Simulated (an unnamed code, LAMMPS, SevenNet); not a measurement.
# How well does each level of theory give the equilibrium lattice constant a of bcc Ba?

Reference value: 4.995 Å (measured, low-temperature or extrapolated to 0 K; zero-point anharmonic expansion removed, sources range from 4.995 to 5.004; as tabulated in Csonka et al. (2009), arXiv:0903.4037).

| level (code) | value (Å) | error (%) |
|---|---|---|
| Lennard-Jones uff-vdw (LAMMPS) | 4.074 | -18.4 |
| SevenNet-0 (SevenNet) | 5.036 | +0.82 |
| LDA (unnamed code) | 4.757 | -4.76 |
| PBE (unnamed code) | 5.021 | +0.52 |
| rVV10 (unnamed code) | 4.921 | -1.48 |
| r²SCAN+SOC (unnamed code) | 5.070 | +1.50 |
| HSE06 (unnamed code) | 5.123 | +2.56 |

Leaving aside Lennard-Jones uff-vdw, which can be fitted to such values or carry a doubt: Of these levels PBE (+0.52 %) comes nearest. LDA (-4.76 %) lies farthest from it. Within 2 %: SevenNet-0, PBE, rVV10, r²SCAN+SOC. LDA's lattice constant is too short because LDA overbinds, as it does in most metals.

Lennard-Jones uff-vdw: the cell moved over 20 % in volume from its start. Lennard-Jones uff-vdw: this is a force field's van der Waals term alone, without bonds or charges. Lennard-Jones uff-vdw: pair potentials favour close packing, so symmetry can be all that holds this lattice. Cutoffs and k meshes differ between the levels. The unnamed code's density-functional and Hartree–Fock values are scalar-relativistic unless marked +SOC, with PAW data made under PBE.

Machine-learned potentials (SevenNet-0) are trained on DFT data, which may include these solids.

Differences are worked out from the printed values.

The unnamed code is a quantum-chemistry and plane-wave program.
